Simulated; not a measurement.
According to plane-wave PAW r²SCAN, TiCu in the tetragonal phase (P4/nmm; Ti on 2c, Cu on 2c) relaxes to a = 3.101 Å, c = 5.866 Å. Its formation energy from the elements is -0.14 eV/atom, with no fitted shifts.

Electronic character: metallic (no gap).

Measured, for comparison: ΔH_f (eV/atom) -0.10 [room temperature; 298 K; as given in Amanda Wang, Ryan Kingsbury, Matthew McDermott et al., Scientific Reports (2021), doi:10.1038/s41598-021-94550-5] against -0.14. The calculation is for a static lattice.

The workflow started from a Materials Project entry (that database holds measured and hypothetical structures alike); the Crystallography Open Database files this formula in space group No. 129, but the cells were not matched. Its standing as an ambient phase is unchecked. The cell was relaxed with r²SCAN under the symmetry of its start; whether a distortion lowers the energy is not shown. No spin polarisation was allowed. Axis ratios of metals converge slowly with the k-mesh, so a and c are less sure than the volume. The references are the lowest solids computed at this level, not always the standard phases.

Potentials: the later of the program's two PAW sets.
